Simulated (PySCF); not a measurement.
**Li2 (lithium dimer) at PBE/aug-cc-pVTZ**

What is the energy change on altering one bond length of Li2 (lithium dimer) at PBE/aug-cc-pVTZ? 

The calculation is run with PySCF 2.14.0.

3 further runs of the same task are left out: 3 set aside as unsound or not needed.

### 1 Starting point

The species is Li2 (2 atoms), meant as a singlet with charge 0. As SMILES, `[Li][Li]`. The bond length is the measured one.

Bond lengths: Li1–Li2 2.673 Å.

### 2 A single-point energy at PBE/aug-cc-pVTZ

Input file mol.xyz:

```xyz
2

Li     0.000000     0.000000     0.000000
Li     0.000000     0.000000     2.672900
```

Input file run.py:

```python
from pyscf import gto, dft

mol = gto.M(
    atom='mol.xyz',
    verbose=4,
    basis='aug-cc-pvtz',
    max_memory=1860,
    spin=0,
)

ks = dft.RKS(mol, xc='pbe')
ks.grids.level = 5
ks.conv_tol = 1e-10
ks.kernel()
if not ks.converged:
    ks = ks.newton().run(ks.mo_coeff, ks.mo_occ)

etot = ks.e_tot
print('E = %.10f Eh' % etot)
```

Run with:

```bash
$ OMP_NUM_THREADS=1 python run.py
```

Standard output:

```text
PySCF version 2.14.0

[INPUT] num. atoms = 2
[INPUT] num. electrons = 6
[INPUT] charge = 0
[INPUT] spin (= nelec alpha-beta = 2S) = 0
[INPUT] symmetry False subgroup None
[INPUT] Mole.unit = angstrom
[INPUT] Symbol           X                Y                Z      unit          X                Y                Z       unit  Magmom
[INPUT]  1 Li     0.000000000000   0.000000000000   0.000000000000 AA    0.000000000000   0.000000000000   0.000000000000 Bohr   0.0
[INPUT]  2 Li     0.000000000000   0.000000000000   2.672900000000 AA    0.000000000000   0.000000000000   5.051048958350 Bohr   0.0

nuclear repulsion = 1.78180811039695
number of shells = 26
number of NR pGTOs = 118
number of NR cGTOs = 92
basis = aug-cc-pvtz
ecp = {}

******** <class 'pyscf.dft.rks.RKS'> ********
method = RKS
initial guess = minao
damping factor = 0
level_shift factor = 0
DIIS = <class 'pyscf.scf.diis.CDIIS'>
diis_start_cycle = 1
diis_space = 8
diis_damp = 0
SCF conv_tol = 1e-10
SCF conv_tol_grad = None
SCF max_cycles = 50
direct_scf = True
direct_scf_tol = 1e-13
XC library pyscf.dft.libxc version 7.0.0
    S. Lehtola, C. Steigemann, M. J.T. Oliveira, and M. A.L. Marques.,  SoftwareX 7, 1–5 (2018)
XC functionals = pbe
    J. P. Perdew, K. Burke, and M. Ernzerhof.,  Phys. Rev. Lett. 77, 3865 (1996)
    J. P. Perdew, K. Burke, and M. Ernzerhof.,  Phys. Rev. Lett. 78, 1396 (1997)
    J. P. Perdew, K. Burke, and M. Ernzerhof.,  Phys. Rev. Lett. 77, 3865 (1996)
    J. P. Perdew, K. Burke, and M. Ernzerhof.,  Phys. Rev. Lett. 78, 1396 (1997)
radial grids:
    Treutler-Ahlrichs [JCP 102, 346 (1995); DOI:10.1063/1.469408] (M4) radial grids

becke partition: Becke, JCP 88, 2547 (1988); DOI:10.1063/1.454033
pruning grids: <function nwchem_prune>
grids dens level: 5
symmetrized grids: False
atomic radii adjust function: <function treutler_atomic_radii_adjust>
small_rho_cutoff = 0
Set gradient conv threshold to 1e-05
Initial guess from minao.
tot grids = 83152
init E= -14.9336811956805
  HOMO = -0.152624480844724  LUMO = -0.0811201621928039  gap/eV = 1.94573
cycle= 1 E= -14.9460662008753  delta_E= -0.0124  |g|= 0.0805  |ddm|= 1.65
  HOMO = -0.0926698043121021  LUMO = -0.0510013581009896  gap/eV = 1.13386
cycle= 2 E= -14.9485053793577  delta_E= -0.00244  |g|= 0.0613  |ddm|= 0.529
  HOMO = -0.119811181945964  LUMO = -0.066216140395476  gap/eV = 1.45840
cycle= 3 E= -14.9541066184204  delta_E= -0.0056  |g|= 0.00373  |ddm|= 0.262
  HOMO = -0.118739809794612  LUMO = -0.0658796419841359  gap/eV = 1.43840
cycle= 4 E= -14.954117420766  delta_E= -1.08e-05  |g|= 0.000434  |ddm|= 0.0125
  HOMO = -0.118591690976086  LUMO = -0.0659102730221126  gap/eV = 1.43353
cycle= 5 E= -14.954117721795  delta_E= -3.01e-07  |g|= 0.000128  |ddm|= 0.0028
  HOMO = -0.118635217859486  LUMO = -0.0659518107632082  gap/eV = 1.43359
cycle= 6 E= -14.9541177382237  delta_E= -1.64e-08  |g|= 8.94e-06  |ddm|= 0.000434
  HOMO = -0.118639792534121  LUMO = -0.0659569202296244  gap/eV = 1.43357
cycle= 7 E= -14.9541177383358  delta_E= -1.12e-10  |g|= 9.45e-07  |ddm|= 3.8e-05
  HOMO = -0.118639306334352  LUMO = -0.0659566629815593  gap/eV = 1.43357
cycle= 8 E= -14.9541177383371  delta_E= -1.31e-12  |g|= 3.57e-08  |ddm|= 4.04e-06
  HOMO = -0.118639280428656  LUMO = -0.0659566373137825  gap/eV = 1.43357
Extra cycle  E= -14.9541177383371  delta_E= -1.42e-14  |g|= 1.42e-08  |ddm|= 1.83e-07
converged SCF energy = -14.9541177383371
E = -14.9541177383 Eh
```

Wall time 4.5 s (1 thread of Arm Neoverse V1, shared host); peak memory 0.42 GiB.

### 3 The distorted shape at the same level

Input file calc.py:

```python
from pyscf import gto, dft

mol = gto.M(
    atom='''
Li     0.000000     0.000000    -6.061297
Li     0.000000     0.000000     5.051049
''',
    verbose=4,
    unit='bohr',
    charge=0,
    max_memory=1860,
    basis='aug-cc-pvtz',
)

calc0 = dft.RKS(mol, xc='pbe')
calc0.grids.level = 5
calc0.conv_tol = 1e-10
calc0.kernel()
if not calc0.converged:
    calc0 = calc0.newton().run(calc0.mo_coeff, calc0.mo_occ)

energy = calc0.e_tot
print(f'total energy: {energy:.8f} hartree')
```

Run with:

```bash
$ OMP_NUM_THREADS=1 python calc.py
```

Standard output:

```text
PySCF version 2.14.0

[INPUT] num. atoms = 2
[INPUT] num. electrons = 6
[INPUT] charge = 0
[INPUT] spin (= nelec alpha-beta = 2S) = 0
[INPUT] symmetry False subgroup None
[INPUT] Mole.unit = bohr
[INPUT] Symbol           X                Y                Z      unit          X                Y                Z       unit  Magmom
[INPUT]  1 Li     0.000000000000   0.000000000000  -3.207500241018 AA    0.000000000000   0.000000000000  -6.061297000000 Bohr   0.0
[INPUT]  2 Li     0.000000000000   0.000000000000   2.672900022040 AA    0.000000000000   0.000000000000   5.051049000000 Bohr   0.0

nuclear repulsion = 0.809909986604089
number of shells = 26
number of NR pGTOs = 118
number of NR cGTOs = 92
basis = aug-cc-pvtz
ecp = {}

[... 50 lines left out ...]
SCF not converged.
SCF energy = -14.9110911167346
[... 25 lines left out ...]
becke partition: Becke, JCP 88, 2547 (1988); DOI:10.1063/1.454033
pruning grids: <function nwchem_prune>
grids dens level: 5
symmetrized grids: False
atomic radii adjust function: <function treutler_atomic_radii_adjust>
small_rho_cutoff = 0
******** <class 'pyscf.dft.rks.RKS'> Newton solver flags ********
SCF tol = 1e-10
conv_tol_grad = None
max. SCF cycles = 50
direct_scf = True
direct_scf_tol = 1e-13
max_cycle_inner = 12
max_stepsize = 0.05
ah_start_tol = 1e+09
ah_level_shift = 0
ah_conv_tol = 1e-12
ah_lindep = 1e-14
ah_start_cycle = 1
ah_max_cycle = 40
ah_grad_trust_region = 2.5
kf_interval = 4
kf_trust_region = 5
canonicalization = True
Set conv_tol_grad to 1e-05
  HOMO = -0.109436204029993  LUMO = -0.100218443926492  gap/eV = 0.25083
Initial guess E= -14.9110911167346  |g|= 6.69147e-05
macro= 0  E= -14.9110911257897  delta_E= -9.05504e-09  |g|= 6.69147e-05  1 KF 3 JK
macro= 1  E= -14.9110911257896  delta_E= 3.55271e-15  |g|= 1.28534e-06  1 KF 2 JK
Canonicalize SCF orbitals
macro X = 2  E=-14.9110911257896  |g|= 1.28534e-06  total 3 KF 8 JK
converged SCF energy = -14.9110911257896
total energy: -14.91109113 hartree
```

Run time: 6.9 s. Hardware: 1 thread of Arm Neoverse V1, shared host; peak memory 0.45 GiB.

### 4 Outcome

Level: PBE/aug-cc-pVTZ.

| quantity | value |
| --- | --- |
| first shape: total energy | -14.95412 Eh |
| first shape: dipole moment | 0.00 D |
| first shape: HOMO energy | -3.23 eV |
| first shape: LUMO energy | -1.79 eV |
| first shape: HOMO–LUMO gap | 1.43 eV |
| distorted shape: total energy | -14.91109 Eh |
| distorted shape: dipole moment | 0.00 D |
| distorted shape: HOMO energy | -2.98 eV |
| distorted shape: LUMO energy | -2.73 eV |
| distorted shape: HOMO–LUMO gap | 0.25 eV |
| energy change with the Li1–Li2 bond stretched from 2.673 to 5.880 Å | 1.171 eV |

What this shows: One bond (distorted shape) is far stretched, which a spin-restricted single reference describes badly; a broken-symmetry solution may lie lower. With the Li1–Li2 bond stretched from 2.673 to 5.880 Å the energy rises by 1.17 eV (113 kJ/mol). The first shape isn't relaxed at this level, so the change isn't measured from a minimum. A restricted reference can't describe the breaking bond well at this length.
